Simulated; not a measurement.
# AlSiH (singlet): PBE0, B3LYP, wB97M-V over a scan of the angle Al2–Si1–H3, cc-pVTZ, part 2 of 3

Gaussian basis; cc-pVTZ, all electrons in the functionals. Earlier steps stand in the parts before.

### 14 B3LYP, 125.5°

File in.yaml:

```yaml
crystal:
  periodic: [false, false, false]
  atoms:
    - {symbol: Si, position_ang: [0.000000, 0.448659, 1.174740]}
    - {symbol: Al, position_ang: [0.000000, -0.539881, -1.280228]}
    - {symbol: H, position_ang: [0.000000, 1.950544, 1.537165]}
basis:
  gaussian: {orbitals: cc-pVTZ}
magnetization: {spin_polarized: true, initial_magnetization: 0}
hamiltonian: {xc: {name: B3LYP}}
```

Started as:

```
dft run in.yaml --threads 1 --pin off --events-out ev --progress --plain --max-ram 2393MiB
```

Output, shortened:

```text
Functional definition: B3LYP
  name "B3LYP"
  cite "Stephens, Devlin, Chabalowski & Frisch, J. Phys. Chem. 98, 11623 (1994) doi:10.1021/j100096a001"
  cite "Becke, Phys. Rev. A 38, 3098 (1988) doi:10.1103/PhysRevA.38.3098"
  cite "Lee, Yang & Parr, Phys. Rev. B 37, 785 (1988) doi:10.1103/PhysRevB.37.785"
  cite "Vosko, Wilk & Nusair, Can. J. Phys. 58, 1200 (1980) doi:10.1139/p80-159"
[...]
629 factors; their error is unknown
[...]
mean field -14489.41611267 eV, -532.4762208615 hartree, gradient 2.0e-6 eV, S^2 1.012922; 10 other end points of the search recorded, 0 dependent functions left out
reference -14489.41630892 eV, -532.4762280736 hartree; 14, 14 occupied and 68, 68 virtual orbitals, 629 factors
Total energy: -14489.41630892 eV, -532.4762280736 hartree
```

It took 16 s on 1 thread of Intel Xeon Platinum 8375C at 2.90GHz, shared host.

From the report: ⟨S²⟩ of the determinant 1.013 (pure singlet: 0.00). The determinant is far from a pure spin state, so its energy mixes those of several spin states (harmless only where they are near-degenerate, as at dissociation).

From 78.2°: +11.0 kJ/mol.

### 15 B3LYP, 143.9°

File in.yaml:

```yaml
crystal:
  periodic: [false, false, false]
  atoms:
    - {symbol: Si, position_ang: [0.000000, -0.018765, 0.555817]}
    - {symbol: Al, position_ang: [0.000000, -1.387091, -1.709521]}
    - {symbol: H, position_ang: [0.000000, 1.405856, 1.153704]}
basis:
  gaussian: {orbitals: cc-pVTZ}
magnetization: {spin_polarized: true, initial_magnetization: 0}
hamiltonian: {xc: {name: B3LYP}}
```

Launched as before.

Output, shortened:

```text
Functional definition: B3LYP
  name "B3LYP"
  cite "Stephens, Devlin, Chabalowski & Frisch, J. Phys. Chem. 98, 11623 (1994) doi:10.1021/j100096a001"
  cite "Becke, Phys. Rev. A 38, 3098 (1988) doi:10.1103/PhysRevA.38.3098"
  cite "Lee, Yang & Parr, Phys. Rev. B 37, 785 (1988) doi:10.1103/PhysRevB.37.785"
  cite "Vosko, Wilk & Nusair, Can. J. Phys. 58, 1200 (1980) doi:10.1139/p80-159"
[...]
629 factors; their error is unknown
[...]
mean field -14489.32512868 eV, -532.4728772618 hartree, gradient 9.4e-6 eV, S^2 1.016977; 11 other end points of the search recorded, 0 dependent functions left out
reference -14489.32532881 eV, -532.4728846164 hartree; 14, 14 occupied and 68, 68 virtual orbitals, 629 factors
Total energy: -14489.32532881 eV, -532.4728846164 hartree
```

It took 16 s on 1 thread of Intel Xeon Platinum 8375C at 2.90GHz, shared host.

From the report: ⟨S²⟩ of the determinant 1.017 (pure singlet: 0.00). The determinant is far from a pure spin state, so its energy mixes those of several spin states (harmless only where they are near-degenerate, as at dissociation).

From 78.2°: +19.7 kJ/mol.

### 16 B3LYP, 157.5°

File in.yaml:

```yaml
crystal:
  periodic: [false, false, false]
  atoms:
    - {symbol: Si, position_ang: [0.000000, 0.094373, 0.441675]}
    - {symbol: Al, position_ang: [0.000000, -1.532553, -1.645712]}
    - {symbol: H, position_ang: [0.000000, 1.438180, 1.204037]}
basis:
  gaussian: {orbitals: cc-pVTZ}
magnetization: {spin_polarized: true, initial_magnetization: 0}
hamiltonian: {xc: {name: B3LYP}}
```

The command is unchanged.

Output, shortened:

```text
Functional definition: B3LYP
  name "B3LYP"
  cite "Stephens, Devlin, Chabalowski & Frisch, J. Phys. Chem. 98, 11623 (1994) doi:10.1021/j100096a001"
  cite "Becke, Phys. Rev. A 38, 3098 (1988) doi:10.1103/PhysRevA.38.3098"
  cite "Lee, Yang & Parr, Phys. Rev. B 37, 785 (1988) doi:10.1103/PhysRevB.37.785"
  cite "Vosko, Wilk & Nusair, Can. J. Phys. 58, 1200 (1980) doi:10.1139/p80-159"
[...]
629 factors; their error is unknown
[...]
mean field -14489.26619423 eV, -532.4707114605 hartree, gradient 5.1e-6 eV, S^2 1.013678; 9 other end points of the search recorded, 0 dependent functions left out
reference -14489.26639426 eV, -532.4707188117 hartree; 14, 14 occupied and 68, 68 virtual orbitals, 629 factors
Total energy: -14489.26639426 eV, -532.4707188117 hartree
```

Wall time 17 s (1 thread of Intel Xeon Platinum 8375C at 2.90GHz, shared host).

From the report: ⟨S²⟩ of the determinant 1.014 (pure singlet: 0.00). The determinant is far from a pure spin state, so its energy mixes those of several spin states (harmless only where they are near-degenerate, as at dissociation).

From 78.2°: +25.4 kJ/mol.

### 17 B3LYP, 180.0°

File in.yaml:

```yaml
crystal:
  periodic: [false, false, false]
  atoms:
    - {symbol: Si, position_ang: [0.000000, 0.000000, -0.367175]}
    - {symbol: Al, position_ang: [0.000000, 0.000000, 2.279346]}
    - {symbol: H, position_ang: [0.000000, 0.000000, -1.912171]}
basis:
  gaussian: {orbitals: cc-pVTZ}
magnetization: {spin_polarized: true, initial_magnetization: 0}
hamiltonian: {xc: {name: B3LYP}}
```

Launched as before.

Output, shortened:

```text
Functional definition: B3LYP
  name "B3LYP"
  cite "Stephens, Devlin, Chabalowski & Frisch, J. Phys. Chem. 98, 11623 (1994) doi:10.1021/j100096a001"
  cite "Becke, Phys. Rev. A 38, 3098 (1988) doi:10.1103/PhysRevA.38.3098"
  cite "Lee, Yang & Parr, Phys. Rev. B 37, 785 (1988) doi:10.1103/PhysRevB.37.785"
  cite "Vosko, Wilk & Nusair, Can. J. Phys. 58, 1200 (1980) doi:10.1139/p80-159"
[...]
629 factors; their error is unknown
[...]
mean field -14489.22249635 eV, -532.4691055932 hartree, gradient 7.3e-5 eV, S^2 1.008648; 5 other end points of the search recorded, 0 dependent functions left out
reference -14489.22269869 eV, -532.4691130290 hartree; 14, 14 occupied and 68, 68 virtual orbitals, 629 factors
Total energy: -14489.22269869 eV, -532.4691130290 hartree
```

Run time: 7.5 s. Hardware: 1 thread of Intel Xeon Platinum 8375C at 2.90GHz, shared host.

From the report: ⟨S²⟩ of the determinant 1.009 (pure singlet: 0.00). The determinant is far from a pure spin state, so its energy mixes those of several spin states (harmless only where they are near-degenerate, as at dissociation).

From 78.2°: +29.6 kJ/mol.

### 18 wB97M-V, 70.6°

File in.yaml:

```yaml
crystal:
  periodic: [false, false, false]
  atoms:
    - {symbol: Si, position_ang: [0.000000, -0.149385, 1.274189]}
    - {symbol: Al, position_ang: [0.000000, 0.105048, -1.360074]}
    - {symbol: H, position_ang: [0.000000, 1.350477, 0.903479]}
basis:
  gaussian: {orbitals: cc-pVTZ}
magnetization: {spin_polarized: true, initial_magnetization: 0}
hamiltonian: {xc: {name: wB97M-V}}
output: {orbitals: {seedname: orbitals}}
```

The command is unchanged.

Output, shortened:

```text
Functional definition: wB97M-V
  name "wB97M-V"
  cite "Mardirossian & Head-Gordon, J. Chem. Phys. 144, 214110 (2016) doi:10.1063/1.4952647"
  cite "Becke, J. Chem. Phys. 107, 8554 (1997) doi:10.1063/1.475007"
  cite "Vydrov & Van Voorhis, J. Chem. Phys. 133, 244103 (2010) doi:10.1063/1.3521275"
  # Of w^i u^j: cxij and so on, Table III.
[...]
  gx(w, u) = 1 - cx + cx01*u + cx10*w
[...]
      + integral(e_c_pw_mod_opposite_spin*gos(b97_w_opposite, b97_u_opposite)) + vv10(b, c)
617 factors; their error is unknown
136 factors; integrals over basis functions are off by at most 6.1e-5 eV
[...]
mean field -14487.19312616 eV, -532.3945276142 hartree, gradient 8.8e-6 eV, S^2 0.874253; 8 other end points of the search recorded, 0 dependent functions left out
reference -14487.19316021 eV, -532.3945288654 hartree; 14, 14 occupied and 68, 68 virtual orbitals, 617 factors
Total energy: -14487.19316021 eV, -532.3945288654 hartree
```

Wall time 47 s (1 thread of Intel Xeon Platinum 8375C at 2.90GHz, shared host); peak memory 0.3 GiB.

From the report: ⟨S²⟩ of the determinant 0.874 (pure singlet: 0.00). The determinant is far from a pure spin state, so its energy mixes those of several spin states (harmless only where they are near-degenerate, as at dissociation).

### 19 wB97M-V, 78.2°

File in.yaml:

```yaml
crystal:
  periodic: [false, false, false]
  atoms:
    - {symbol: Si, position_ang: [0.000000, -0.066010, 1.277710]}
    - {symbol: Al, position_ang: [0.000000, 0.014357, -1.367591]}
    - {symbol: H, position_ang: [0.000000, 1.455013, 1.006598]}
basis:
  gaussian: {orbitals: cc-pVTZ}
magnetization: {spin_polarized: true, initial_magnetization: 0}
hamiltonian: {xc: {name: wB97M-V}}
output: {forces: true, orbitals: {seedname: orbitals}}
```

The command is unchanged.

Output:

```text
Functional definition: wB97M-V
  name "wB97M-V"
  cite "Mardirossian & Head-Gordon, J. Chem. Phys. 144, 214110 (2016) doi:10.1063/1.4952647"
  cite "Becke, J. Chem. Phys. 107, 8554 (1997) doi:10.1063/1.475007"
  cite "Vydrov & Van Voorhis, J. Chem. Phys. 133, 244103 (2010) doi:10.1063/1.3521275"
  # Of w^i u^j: cxij and so on, Table III.
  parameter omega = 0.3/bohr
  parameter cx = 0.15
  parameter cx01 = 1.007
  parameter cx10 = 0.259
  parameter css00 = 0.443
  parameter css04 = -1.437
  parameter css10 = -4.535
  parameter css20 = -3.390
  parameter css43 = 4.278
  parameter cos00 = 1.000
  parameter cos10 = 1.358
  parameter cos20 = 2.924
  parameter cos21 = -8.812
  parameter cos60 = -1.390
  parameter cos61 = 9.142
  parameter b = 6.0
  parameter c = 0.01
  gx(w, u) = 1 - cx + cx01*u + cx10*w
  gss(w, u) = css00 + css04*u^4 + css10*w + css20*w^2 + css43*w^4*u^3
  gos(w, u) = cos00 + cos10*w + (cos20 + cos21*u)*w^2 + (cos60 + cos61*u)*w^6
  exchange = spin_sum(e_x_unif_sr(omega)*gx(b97_w, b97_u_x)) + cx*exact_x_sr(omega) + exact_x_lr(omega)
  correlation = spin_sum(e_c_pw_mod_same_spin*gss(b97_w, b97_u_same))
      + integral(e_c_pw_mod_opposite_spin*gos(b97_w_opposite, b97_u_opposite)) + vv10(b, c)
617 factors; their error is unknown
136 factors; integrals over basis functions are off by at most 6.3e-5 eV
mean field evaluation 1: about -14484.6672 eV, gradient 1.1e1 eV
mean field evaluation 2: about -14484.9936 eV, gradient 1.2e1 eV
mean field evaluation 4: about -14486.3554 eV, gradient 4.0e-1 eV
mean field evaluation 8: about -14486.3823 eV, gradient 9.6e-2 eV
mean field evaluation 16: about -14486.3825 eV, gradient 3.1e-4 eV
mean field evaluation 32: about -14487.1802 eV, gradient 2.0e-2 eV
mean field evaluation 64: about -14487.1589 eV, gradient 5.7e-4 eV
mean field evaluation 96: about -14486.3825 eV, gradient 2.2e-5 eV
mean field -14487.18024719 eV, -532.3940543208 hartree, gradient 5.9e-6 eV, S^2 0.855200; 9 other end points of the search recorded, 0 dependent functions left out
the calculation of the forces begins
reference -14487.18028141 eV, -532.3940555784 hartree; 14, 14 occupied and 68, 68 virtual orbitals, 617 factors
Total energy: -14487.18028141 eV, -532.3940555784 hartree
Atom 0 at     0.000000    -0.066010     1.277710 Å, force    -0.000000     0.028462    -0.559675 eV/Å
Atom 1 at     0.000000     0.014357    -1.367591 Å, force     0.000000     0.020093     0.618652 eV/Å
Atom 2 at     0.000000     1.455013     1.006598 Å, force     0.000000    -0.048555    -0.058977 eV/Å
Dipole moment:     0.000000    -0.053355    -0.380373 e Å
```

Run time: 52 s. Hardware: 1 thread of Intel Xeon Platinum 8375C at 2.90GHz, shared host; peak memory 0.3 GiB.

From the report: ⟨S²⟩ of the determinant 0.855 (pure singlet: 0.00). The determinant is far from a pure spin state, so its energy mixes those of several spin states (harmless only where they are near-degenerate, as at dissociation).

### 20 wB97M-V, 86.7°

File in.yaml:

```yaml
crystal:
  periodic: [false, false, false]
  atoms:
    - {symbol: Si, position_ang: [0.000000, 0.028654, 1.275002]}
    - {symbol: Al, position_ang: [0.000000, -0.088314, -1.368933]}
    - {symbol: H, position_ang: [0.000000, 1.565650, 1.117982]}
basis:
  gaussian: {orbitals: cc-pVTZ}
magnetization: {spin_polarized: true, initial_magnetization: 0}
hamiltonian: {xc: {name: wB97M-V}}
output: {forces: true, orbitals: {seedname: orbitals}}
```

Same command.

Output:

```text
Functional definition: wB97M-V
  name "wB97M-V"
  cite "Mardirossian & Head-Gordon, J. Chem. Phys. 144, 214110 (2016) doi:10.1063/1.4952647"
  cite "Becke, J. Chem. Phys. 107, 8554 (1997) doi:10.1063/1.475007"
  cite "Vydrov & Van Voorhis, J. Chem. Phys. 133, 244103 (2010) doi:10.1063/1.3521275"
  # Of w^i u^j: cxij and so on, Table III.
  parameter omega = 0.3/bohr
  parameter cx = 0.15
  parameter cx01 = 1.007
  parameter cx10 = 0.259
  parameter css00 = 0.443
  parameter css04 = -1.437
  parameter css10 = -4.535
  parameter css20 = -3.390
  parameter css43 = 4.278
  parameter cos00 = 1.000
  parameter cos10 = 1.358
  parameter cos20 = 2.924
  parameter cos21 = -8.812
  parameter cos60 = -1.390
  parameter cos61 = 9.142
  parameter b = 6.0
  parameter c = 0.01
  gx(w, u) = 1 - cx + cx01*u + cx10*w
  gss(w, u) = css00 + css04*u^4 + css10*w + css20*w^2 + css43*w^4*u^3
  gos(w, u) = cos00 + cos10*w + (cos20 + cos21*u)*w^2 + (cos60 + cos61*u)*w^6
  exchange = spin_sum(e_x_unif_sr(omega)*gx(b97_w, b97_u_x)) + cx*exact_x_sr(omega) + exact_x_lr(omega)
  correlation = spin_sum(e_c_pw_mod_same_spin*gss(b97_w, b97_u_same))
      + integral(e_c_pw_mod_opposite_spin*gos(b97_w_opposite, b97_u_opposite)) + vv10(b, c)
617 factors; their error is unknown
136 factors; integrals over basis functions are off by at most 6.5e-5 eV
mean field evaluation 1: about -14484.5705 eV, gradient 1.1e1 eV
mean field evaluation 2: about -14484.8310 eV, gradient 1.2e1 eV
mean field evaluation 4: about -14486.3153 eV, gradient 3.8e-1 eV
mean field evaluation 8: about -14486.3414 eV, gradient 9.0e-2 eV
mean field evaluation 16: about -14486.3416 eV, gradient 5.2e-4 eV
mean field evaluation 32: about -14487.1632 eV, gradient 1.6e-2 eV
mean field evaluation 64: about -14487.1338 eV, gradient 8.1e-4 eV
mean field evaluation 96: about -14486.9756 eV, gradient 1.5e0 eV
mean field -14487.16321263 eV, -532.3934283121 hartree, gradient 8.3e-6 eV, S^2 0.850162; 9 other end points of the search recorded, 0 dependent functions left out
the calculation of the forces begins
reference -14487.16324714 eV, -532.3934295803 hartree; 14, 14 occupied and 68, 68 virtual orbitals, 617 factors
Total energy: -14487.16324714 eV, -532.3934295803 hartree
Atom 0 at     0.000000     0.028654     1.275002 Å, force     0.000000     0.108877    -0.486374 eV/Å
Atom 1 at     0.000000    -0.088314    -1.368933 Å, force    -0.000000     0.073156     0.551639 eV/Å
Atom 2 at     0.000000     1.565650     1.117982 Å, force    -0.000000    -0.182033    -0.065265 eV/Å
Dipole moment:    -0.000000    -0.070941    -0.377806 e Å
```

Run time: 48 s. Hardware: 1 thread of Intel Xeon Platinum 8375C at 2.90GHz, shared host; peak memory 0.29 GiB.

From the report: ⟨S²⟩ of the determinant 0.850 (pure singlet: 0.00). The determinant is far from a pure spin state, so its energy mixes those of several spin states (harmless only where they are near-degenerate, as at dissociation).

From 78.2°: +1.6 kJ/mol.

### 21 wB97M-V, 108.5°

File in.yaml:

```yaml
crystal:
  periodic: [false, false, false]
  atoms:
    - {symbol: Si, position_ang: [0.000000, 0.268167, 1.236133]}
    - {symbol: Al, position_ang: [0.000000, -0.346647, -1.337985]}
    - {symbol: H, position_ang: [0.000000, 1.807125, 1.372584]}
basis:
  gaussian: {orbitals: cc-pVTZ}
magnetization: {spin_polarized: true, initial_magnetization: 0}
hamiltonian: {xc: {name: wB97M-V}}
output: {forces: true, orbitals: {seedname: orbitals}}
```

The command is unchanged.

Output:

```text
Functional definition: wB97M-V
  name "wB97M-V"
  cite "Mardirossian & Head-Gordon, J. Chem. Phys. 144, 214110 (2016) doi:10.1063/1.4952647"
  cite "Becke, J. Chem. Phys. 107, 8554 (1997) doi:10.1063/1.475007"
  cite "Vydrov & Van Voorhis, J. Chem. Phys. 133, 244103 (2010) doi:10.1063/1.3521275"
  # Of w^i u^j: cxij and so on, Table III.
  parameter omega = 0.3/bohr
  parameter cx = 0.15
  parameter cx01 = 1.007
  parameter cx10 = 0.259
  parameter css00 = 0.443
  parameter css04 = -1.437
  parameter css10 = -4.535
  parameter css20 = -3.390
  parameter css43 = 4.278
  parameter cos00 = 1.000
  parameter cos10 = 1.358
  parameter cos20 = 2.924
  parameter cos21 = -8.812
  parameter cos60 = -1.390
  parameter cos61 = 9.142
  parameter b = 6.0
  parameter c = 0.01
  gx(w, u) = 1 - cx + cx01*u + cx10*w
  gss(w, u) = css00 + css04*u^4 + css10*w + css20*w^2 + css43*w^4*u^3
  gos(w, u) = cos00 + cos10*w + (cos20 + cos21*u)*w^2 + (cos60 + cos61*u)*w^6
  exchange = spin_sum(e_x_unif_sr(omega)*gx(b97_w, b97_u_x)) + cx*exact_x_sr(omega) + exact_x_lr(omega)
  correlation = spin_sum(e_c_pw_mod_same_spin*gss(b97_w, b97_u_same))
      + integral(e_c_pw_mod_opposite_spin*gos(b97_w_opposite, b97_u_opposite)) + vv10(b, c)
617 factors; their error is unknown
136 factors; integrals over basis functions are off by at most 6.7e-5 eV
mean field evaluation 1: about -14484.6411 eV, gradient 1.0e1 eV
mean field evaluation 2: about -14484.8966 eV, gradient 1.2e1 eV
mean field evaluation 4: about -14486.2972 eV, gradient 3.3e-1 eV
mean field evaluation 8: about -14486.3226 eV, gradient 1.4e-2 eV
mean field evaluation 16: about -14486.3226 eV, gradient 1.2e-4 eV
mean field evaluation 32: about -14487.0939 eV, gradient 2.7e-5 eV
mean field evaluation 64: about -14487.0670 eV, gradient 5.8e-3 eV
mean field evaluation 96: about -14487.0724 eV, gradient 1.4e-1 eV
mean field -14487.09391633 eV, -532.3908817201 hartree, gradient 4.7e-7 eV, S^2 0.896254; 11 other end points of the search recorded, 0 dependent functions left out
the calculation of the forces begins
reference -14487.09395138 eV, -532.3908830082 hartree; 14, 14 occupied and 68, 68 virtual orbitals, 617 factors
Total energy: -14487.09395138 eV, -532.3908830082 hartree
Atom 0 at     0.000000     0.268167     1.236133 Å, force    -0.000000     0.176946    -0.316791 eV/Å
Atom 1 at     0.000000    -0.346647    -1.337985 Å, force     0.000000     0.211665     0.503955 eV/Å
Atom 2 at     0.000000     1.807125     1.372584 Å, force     0.000000    -0.388611    -0.187164 eV/Å
Dipole moment:     0.000000    -0.093212    -0.378303 e Å
```

Run time: 48 s. Hardware: 1 thread of Intel Xeon Platinum 8375C at 2.90GHz, shared host; peak memory 0.3 GiB.

From the report: ⟨S²⟩ of the determinant 0.896 (pure singlet: 0.00). The determinant is far from a pure spin state, so its energy mixes those of several spin states (harmless only where they are near-degenerate, as at dissociation).

From 78.2°: +8.3 kJ/mol.

### 22 wB97M-V, 125.5°

File in.yaml:

```yaml
crystal:
  periodic: [false, false, false]
  atoms:
    - {symbol: Si, position_ang: [0.000000, 0.448659, 1.174740]}
    - {symbol: Al, position_ang: [0.000000, -0.539881, -1.280228]}
    - {symbol: H, position_ang: [0.000000, 1.950544, 1.537165]}
basis:
  gaussian: {orbitals: cc-pVTZ}
magnetization: {spin_polarized: true, initial_magnetization: 0}
hamiltonian: {xc: {name: wB97M-V}}
output: {forces: true, orbitals: {seedname: orbitals}}
```

The command is unchanged.

Output:

```text
Functional definition: wB97M-V
  name "wB97M-V"
  cite "Mardirossian & Head-Gordon, J. Chem. Phys. 144, 214110 (2016) doi:10.1063/1.4952647"
  cite "Becke, J. Chem. Phys. 107, 8554 (1997) doi:10.1063/1.475007"
  cite "Vydrov & Van Voorhis, J. Chem. Phys. 133, 244103 (2010) doi:10.1063/1.3521275"
  # Of w^i u^j: cxij and so on, Table III.
  parameter omega = 0.3/bohr
  parameter cx = 0.15
  parameter cx01 = 1.007
  parameter cx10 = 0.259
  parameter css00 = 0.443
  parameter css04 = -1.437
  parameter css10 = -4.535
  parameter css20 = -3.390
  parameter css43 = 4.278
  parameter cos00 = 1.000
  parameter cos10 = 1.358
  parameter cos20 = 2.924
  parameter cos21 = -8.812
  parameter cos60 = -1.390
  parameter cos61 = 9.142
  parameter b = 6.0
  parameter c = 0.01
  gx(w, u) = 1 - cx + cx01*u + cx10*w
  gss(w, u) = css00 + css04*u^4 + css10*w + css20*w^2 + css43*w^4*u^3
  gos(w, u) = cos00 + cos10*w + (cos20 + cos21*u)*w^2 + (cos60 + cos61*u)*w^6
  exchange = spin_sum(e_x_unif_sr(omega)*gx(b97_w, b97_u_x)) + cx*exact_x_sr(omega) + exact_x_lr(omega)
  correlation = spin_sum(e_c_pw_mod_same_spin*gss(b97_w, b97_u_same))
      + integral(e_c_pw_mod_opposite_spin*gos(b97_w_opposite, b97_u_opposite)) + vv10(b, c)
617 factors; their error is unknown
136 factors; integrals over basis functions are off by at most 6.4e-5 eV
mean field evaluation 1: about -14484.9284 eV, gradient 9.6e0 eV
mean field evaluation 2: about -14485.3276 eV, gradient 1.0e1 eV
mean field evaluation 4: about -14486.3303 eV, gradient 3.1e-1 eV
mean field evaluation 8: about -14486.3555 eV, gradient 9.2e-2 eV
mean field evaluation 16: about -14486.3557 eV, gradient 4.7e-4 eV
mean field evaluation 32: about -14487.0168 eV, gradient 1.5e-3 eV
mean field evaluation 64: about -14487.0040 eV, gradient 1.7e-2 eV
mean field evaluation 96: about -14486.3557 eV, gradient 1.2e-5 eV
mean field -14487.01680638 eV, -532.3880479818 hartree, gradient 3.2e-8 eV, S^2 0.952624; 10 other end points of the search recorded, 0 dependent functions left out
the calculation of the forces begins
reference -14487.01684167 eV, -532.3880492787 hartree; 14, 14 occupied and 68, 68 virtual orbitals, 617 factors
Total energy: -14487.01684167 eV, -532.3880492787 hartree
Atom 0 at     0.000000     0.448659     1.174740 Å, force    -0.000000     0.121434    -0.264537 eV/Å
Atom 1 at     0.000000    -0.539881    -1.280228 Å, force    -0.000000     0.335071     0.556267 eV/Å
Atom 2 at     0.000000     1.950544     1.537165 Å, force     0.000000    -0.456504    -0.291730 eV/Å
Dipole moment:    -0.000000    -0.122716    -0.380282 e Å
```

It took 58 s on 1 thread of Intel Xeon Platinum 8375C at 2.90GHz, shared host; peak memory 0.3 GiB.

From the report: ⟨S²⟩ of the determinant 0.953 (pure singlet: 0.00). The determinant is far from a pure spin state, so its energy mixes those of several spin states (harmless only where they are near-degenerate, as at dissociation).

From 78.2°: +15.8 kJ/mol.

(Part 2 of 3 ends here.)
